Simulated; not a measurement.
### Question
Te (trigonal Se type, space group No. 152) is relaxed with r²SCAN in a plane-wave PAW code. What lattice parameters of the conventional cell result?

### Answer
a = 4.625 Å, c = 5.903 Å.

### Question
Give the free coordinates with the occupied sites.

### Answer
In one choice of origin and axes:

```json
[
 {"atom": "Te", "site": "3a", "symmetry": ".2.", "x": "0.7467", "y": "0.7467", "z": "0.0000"}
]
```

### Question
Is it a metal or does it have a gap at this level?

### Answer
A gap of 0.55 eV, indirect.

Measured, for comparison: gap (eV) 0.33 [compiled measured gap; temperature not stated; as given in Manish Kothakonda, Aaron D. Kaplan, Eric B. Isaacs et al., ACS Materials Au (2022), arXiv:2208.02841] against 0.55 (no spin–orbit coupling). The calculation is for a static lattice.

Space group P3_121 (trigonal Se type). The cell was relaxed with r²SCAN under the symmetry of its start. A crystal of weakly bound chains computed without a dispersion correction: the cell and the soft elastic constants depend strongly on that. Scalar-relativistic: spin–orbit coupling is off unless named, which matters more the heavier the elements.

Potentials: the later of the program's two PAW sets.
